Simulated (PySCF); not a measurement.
# C2H4O: magnetic properties, part 1 of 2

Wanted: magnetic properties for C2H4O (`C1CO1`).

Computed with PySCF 2.14.0 and routines of our own; the level stands in each step. Atoms count from 0.

**Experimental background.**

Oxirane is a three-membered ring of two CH$_2$ groups bridged by oxygen, with $C_{2v}$ symmetry; its $b$ axis is the twofold axis through the oxygen atom, its $a$ axis runs along the C–C direction, and its $c$ axis is normal to the ring [3]. The ground-state rotational constants of the main isotopologue, from millimetre and submillimetre spectra of the room-temperature gas, are $A = 25483.86273(9)$, $B = 22120.87303(7)$ and $C = 14097.82581(8)$ MHz in the A reduction, representation I$^r$ [1]. Figures in parentheses are one standard deviation in the last digits, here and below.

The same reduction and representation serve for two rarer species observed in natural abundance. With one $^{13}$C the constants are $A = 25291.99778(17)$, $B = 21597.97459(13)$ and $C = 13825.77925(14)$ MHz; with $^{18}$O they are $A = 23992.43450(20)$, $B = 22121.17197(14)$ and $C = 13628.24006(9)$ MHz [1]. Because oxygen lies on the $b$ axis, its substitution lowers $A$ and $C$ but leaves $B$ within 0.3 MHz of the main species.

Deuterated samples were synthesized, and their constants are given in the S reduction, representation III$^l$. For c-C$_2$H$_3$DO they are $A = 24252.67022(4)$, $B = 19905.49384(4)$ and $C = 13327.59208(5)$ MHz [2]. For c-CD$_2$CH$_2$O, with both deuterium atoms on one carbon, they are $A = 23062.78667(4)$, $B = 18013.45132(3)$ and $C = 12727.73591(3)$ MHz [3]. For the main species, changing the reduction or representation moves the constants by up to a few hundredths of a megahertz [1], far more than the fit uncertainties, so the convention has to be matched before the last digits are compared.

All these constants include zero-point vibration, which typically places them below the values for the static equilibrium structure by something of the order of 1%.

The dipole moment of the main isotopologue lies along $b$ and is 1.90 D [1][2][3]. All three papers take it from one earlier measurement, raised by 0.02 D to follow a newer reference value for the dipole of OCS.

Sources

[1] "Rotational spectroscopy of isotopic oxirane, $c$-C$_2$H$_4$O" (2022, arXiv:2201.09266)
[2] "Rotational spectroscopy of mono-deuterated oxirane ($c$-C$_2$H$_3$DO) and its detection towards IRAS 16293$-$2422 B" (2022, arXiv:2209.01414)
[3] "Rotational spectroscopy of oxirane-\textit{2,2}-$d_2$, $c$-CD$_2$CH$_2$O, and its tentative detection toward IRAS 16293$-$2422~B" (2023, arXiv:2304.12045)

The runs below aren't set against these values.

## Step 1: The starting structure

7 atoms, charge 0, multiplicity 1; geometry from: GFN2-xTB.

## Step 2: Optimising the geometry at PBE0-D3(BJ)/def2-SVP

The job: settings as JSON, then the geometry in Å.

```
{"job": {"xc": "PBE0", "basis": "def2-SVP", "d3": "d3bj", "grid": 1, "kind": "geom"}, "charge": 0, "multiplicity": 1}
C     -0.730097    -0.000527    -0.051103
C      0.731531     0.014585    -0.036659
O     -0.008990    -0.181090     1.128998
H     -1.272079     0.934719    -0.134377
H     -1.250988    -0.874677    -0.425209
H      1.255939     0.960681    -0.109549
H      1.278018    -0.848785    -0.399179
```

Launch:

```console
$ OMP_NUM_THREADS=1 python excited_run.py task.json out
```

The driver reads the jobs from task.json and runs them one after another.

The program printed:

```text
step   0  E = -153.49894031  max force = 0.013615
step   1  E = -153.49964462  max force = 0.001554
step   2  E = -153.49965022  max force = 0.000238
optimisation converged
```

Wall time 2.2 s (1 thread of Arm Neoverse V2, shared host); peak memory 0.29 GiB.

Along the way:

```
step  energy from step 0 (eV)  largest force component (eV/Å)
   0                   0.0000                          0.7001
   1                  -0.0192                          0.0799
   2                  -0.0193                          0.0122
```

Close pairs (by a distance rule), those that changed most:

```
 bond  before (Å)  after (Å)  change (Å)
C0–H3       1.084      1.098      +0.014
C1–H5       1.084      1.098      +0.014
C0–H4       1.084      1.098      +0.014
C1–H6       1.084      1.098      +0.014
C0–O2       1.395      1.406      +0.012
C1–O2       1.395      1.406      +0.012
C0–C1       1.462      1.462      +0.001
```

The end geometry stands in the next job.

```
                         at the end point                   value
  point group (found at 0.08 Å tolerance)                     C2v
rotational constants (GHz, main isotopes)  26.375, 22.130, 14.406
                        dipole moment (D)                    1.87
```

## Step 3: Magnetic properties: GIAO LC-wPBE/pcSseg-2

The job: settings as JSON, then the geometry in Å.

```
{"job": {"kind": "mag", "xc": "LC-wPBE", "basis": "pcSseg-2"}, "charge": 0, "multiplicity": 1}
C     -0.690494    -0.006170     0.040779
C      0.771821     0.009362     0.051791
O      0.033910    -0.199060     1.230656
H     -1.242045     0.940287    -0.037247
H     -1.222460    -0.886174    -0.344592
H      1.304249     0.967333    -0.017901
H      1.328099    -0.859136    -0.325221
```

Level: GIAO LC-wPBE/pcSseg-2 magnetisability, rotational g tensor and spin-rotation constants, non-relativistic, gas phase.

The program printed:

```text
coarse grid: 5744 points
cycle   1  E = -153.6893489208  dE =  5.317e-01  |g| = 6.292e-01  |ddm| = 1.638e+00
cycle   2  E = -153.6687421591  dE =  2.061e-02  |g| = 7.624e-01  |ddm| = 5.935e-01
cycle   3  E = -153.7647287891  dE = -9.599e-02  |g| = 4.201e-02  |ddm| = 2.982e-01
cycle   4  E = -153.7650184057  dE = -2.896e-04  |g| = 1.183e-02  |ddm| = 2.732e-02
cycle   5  E = -153.7650523299  dE = -3.392e-05  |g| = 3.826e-03  |ddm| = 1.006e-02
cycle   6  E = -153.7650559067  dE = -3.577e-06  |g| = 5.004e-04  |ddm| = 3.265e-03
final grid: 55112 points
cycle   7  E = -153.7612518906  dE = -5.922e-05  |g| = 4.541e-03  |ddm| = 2.409e-02
cycle   8  E = -153.7612523500  dE = -4.594e-07  |g| = 4.643e-03  |ddm| = 3.493e-03
cycle   9  E = -153.7612558596  dE = -3.510e-06  |g| = 5.731e-04  |ddm| = 1.902e-03
cycle  10  E = -153.7612559161  dE = -5.653e-08  |g| = 2.200e-04  |ddm| = 4.472e-04
cycle  11  E = -153.7612559275  dE = -1.135e-08  |g| = 2.215e-05  |ddm| = 1.815e-04
cycle  12  E = -153.7612559278  dE = -3.276e-10  |g| = 4.120e-06  |ddm| = 6.810e-05
converged SCF energy = -153.7612559278

Magnetisability tensor (1e-30 J/T^2)
     -427.60        2.24        0.99
        2.24     -626.90      -16.08
        0.99      -16.08     -534.56
isotropic -529.69   principal values    -629.65   -531.85   -427.57
isotropic susceptibility -31.898 1e-6 cm^3/mol

Inertial axes            a          b          c
rot. const./GHz     26.3754    22.1303    14.4056
chi total           -25.749    -32.029    -37.918
chi diamagnetic     -84.880    -99.046   -124.297
chi paramagnetic     59.131     67.018     86.379
quadrupole/D A        2.596     -3.824      1.228
g nuclear            0.6368     0.7208     0.6200
g electronic        -0.7327    -0.6968    -0.5846
g total             -0.0959     0.0241     0.0354

Spin-rotation constants (kHz, H = +C I.J)
atom  isotope        aa         bb         cc
  3     1H       -1.326     -2.179     -0.296
  4     1H       -1.316     -2.183     -0.297
  5     1H       -1.326     -2.179     -0.295
  6     1H       -1.316     -2.183     -0.297
  0    13C*       7.028      3.160      1.561
  2    17O*       0.773     -3.999      0.628
* in the singly substituted isotopologue
```

Run time: 12 s. Hardware: 1 thread of Arm Neoverse V2, shared host; peak memory 0.56 GiB.

In short:

```
              quantity                    value
       magnetisability          -530·10⁻³⁰ J/T²
  molar susceptibility       -31.9·10⁻⁶ cm³/mol
rotational g (a, b, c)  -0.0959, 0.0241, 0.0354
```

## Step 4: Magnetic properties: GIAO B3LYP/6-31++G**

Settings changed since step 3:

```diff
@@ -1,2 +1,2 @@
-{"job": {"kind": "mag", "xc": "LC-wPBE", "basis": "pcSseg-2"}, "charge": 0, "multiplicity": 1}
+{"job": {"kind": "mag", "xc": "B3LYP", "basis": "6-31++G**"}, "charge": 0, "multiplicity": 1}
 C     -0.690494    -0.006170     0.040779
```

With the program's defaults for keys left out, this is: GIAO B3LYP/6-31++G** magnetisability, rotational g tensor and spin-rotation constants, non-relativistic, gas phase.

The program printed:

```text
coarse grid: 5744 points
cycle   1  E = -153.7673739361  dE =  4.018e-01  |g| = 5.189e-01  |ddm| = 2.291e+00
cycle   2  E = -153.6316597736  dE =  1.357e-01  |g| = 9.854e-01  |ddm| = 1.302e+00
cycle   3  E = -153.8228175071  dE = -1.912e-01  |g| = 5.162e-02  |ddm| = 8.485e-01
cycle   4  E = -153.8232827503  dE = -4.652e-04  |g| = 2.384e-02  |ddm| = 5.596e-02
cycle   5  E = -153.8234218762  dE = -1.391e-04  |g| = 5.454e-03  |ddm| = 2.378e-02
cycle   6  E = -153.8234284659  dE = -6.590e-06  |g| = 1.209e-04  |ddm| = 5.680e-03
final grid: 55112 points
cycle   7  E = -153.7974814867  dE = -1.001e-05  |g| = 4.169e-03  |ddm| = 1.459e-02
cycle   8  E = -153.7974787242  dE =  2.762e-06  |g| = 5.607e-03  |ddm| = 7.082e-03
cycle   9  E = -153.7974855435  dE = -6.819e-06  |g| = 9.085e-04  |ddm| = 4.142e-03
cycle  10  E = -153.7974857114  dE = -1.679e-07  |g| = 7.128e-05  |ddm| = 7.918e-04
cycle  11  E = -153.7974857124  dE = -9.719e-10  |g| = 1.039e-05  |ddm| = 6.803e-05
converged SCF energy = -153.7974857124

Magnetisability tensor (1e-30 J/T^2)
     -415.83        2.34        0.99
        2.34     -623.73      -17.89
        0.99      -17.89     -520.91
isotropic -520.16   principal values    -626.78   -517.89   -415.80
isotropic susceptibility -31.325 1e-6 cm^3/mol

Inertial axes            a          b          c
rot. const./GHz     26.3754    22.1303    14.4056
chi total           -25.040    -31.188    -37.746
chi diamagnetic     -85.462    -99.625   -124.824
chi paramagnetic     60.422     68.437     87.079
quadrupole/D A        2.629     -3.796      1.168
g nuclear            0.6368     0.7208     0.6200
g electronic        -0.7487    -0.7115    -0.5893
g total             -0.1119     0.0093     0.0307

Spin-rotation constants (kHz, H = +C I.J)
atom  isotope        aa         bb         cc
  3     1H       -1.338     -2.232     -0.303
  4     1H       -1.328     -2.236     -0.305
  5     1H       -1.338     -2.232     -0.303
  6     1H       -1.329     -2.236     -0.304
  0    13C*       6.600      3.037      1.409
  2    17O*       0.458     -3.778      0.605
* in the singly substituted isotopologue
```

It took 2.5 s on 1 thread of Arm Neoverse V2, shared host; peak memory 0.47 GiB.

Key values:

```
              quantity                    value
       magnetisability          -520·10⁻³⁰ J/T²
  molar susceptibility       -31.3·10⁻⁶ cm³/mol
rotational g (a, b, c)  -0.1119, 0.0093, 0.0307
```

## Step 5: Magnetic properties: GIAO B3LYP/IGLO-III

Settings changed since step 4:

```diff
@@ -1,2 +1,2 @@
-{"job": {"kind": "mag", "xc": "B3LYP", "basis": "6-31++G**"}, "charge": 0, "multiplicity": 1}
+{"job": {"kind": "mag", "xc": "B3LYP", "basis": "IGLO-III"}, "charge": 0, "multiplicity": 1}
 C     -0.690494    -0.006170     0.040779
```

Level: GIAO B3LYP/IGLO-III magnetisability, rotational g tensor and spin-rotation constants, non-relativistic, gas phase.

The program printed:

```text
coarse grid: 5744 points
cycle   1  E = -153.7895910699  dE =  3.987e-01  |g| = 5.841e-01  |ddm| = 1.568e+00
cycle   2  E = -153.6252241398  dE =  1.644e-01  |g| = 1.110e+00  |ddm| = 1.151e+00
cycle   3  E = -153.8517206160  dE = -2.265e-01  |g| = 6.830e-02  |ddm| = 8.696e-01
cycle   4  E = -153.8524445558  dE = -7.239e-04  |g| = 3.036e-02  |ddm| = 4.116e-02
cycle   5  E = -153.8526528149  dE = -2.083e-04  |g| = 7.502e-03  |ddm| = 1.956e-02
cycle   6  E = -153.8526638433  dE = -1.103e-05  |g| = 2.319e-04  |ddm| = 4.555e-03
cycle   7  E = -153.8526638566  dE = -1.323e-08  |g| = 5.123e-05  |ddm| = 2.632e-04
final grid: 55112 points
cycle   8  E = -153.8561701427  dE = -3.377e-05  |g| = 4.281e-03  |ddm| = 2.753e-02
cycle   9  E = -153.8561668984  dE =  3.244e-06  |g| = 5.958e-03  |ddm| = 4.430e-03
cycle  10  E = -153.8561736738  dE = -6.775e-06  |g| = 1.041e-03  |ddm| = 2.538e-03
cycle  11  E = -153.8561738693  dE = -1.956e-07  |g| = 1.899e-04  |ddm| = 6.726e-04
cycle  12  E = -153.8561738763  dE = -6.927e-09  |g| = 2.277e-05  |ddm| = 1.115e-04
cycle  13  E = -153.8561738764  dE = -9.709e-11  |g| = 2.973e-06  |ddm| = 1.624e-05
converged SCF energy = -153.8561738764

Magnetisability tensor (1e-30 J/T^2)
     -417.51        2.31        1.00
        2.31     -622.69      -17.01
        1.00      -17.01     -524.99
isotropic -521.73   principal values    -625.59   -522.12   -417.48
isotropic susceptibility -31.419 1e-6 cm^3/mol

Inertial axes            a          b          c
rot. const./GHz     26.3754    22.1303    14.4056
chi total           -25.141    -31.443    -37.674
chi diamagnetic     -85.269    -99.648   -124.681
chi paramagnetic     60.128     68.206     87.007
quadrupole/D A        2.478     -3.580      1.101
g nuclear            0.6368     0.7208     0.6200
g electronic        -0.7450    -0.7091    -0.5888
g total             -0.1083     0.0117     0.0312

Spin-rotation constants (kHz, H = +C I.J)
atom  isotope        aa         bb         cc
  3     1H       -1.332     -2.231     -0.304
  4     1H       -1.323     -2.234     -0.306
  5     1H       -1.333     -2.231     -0.304
  6     1H       -1.323     -2.234     -0.305
  0    13C*       7.414      3.514      1.664
  2    17O*       0.430     -4.266      0.617
* in the singly substituted isotopologue
```

It took 5.6 s on 1 thread of Arm Neoverse V2, shared host; peak memory 0.52 GiB.

Key values:

```
              quantity                    value
       magnetisability          -522·10⁻³⁰ J/T²
  molar susceptibility       -31.4·10⁻⁶ cm³/mol
rotational g (a, b, c)  -0.1083, 0.0117, 0.0312
```

(Continued in part 2 of 2.)
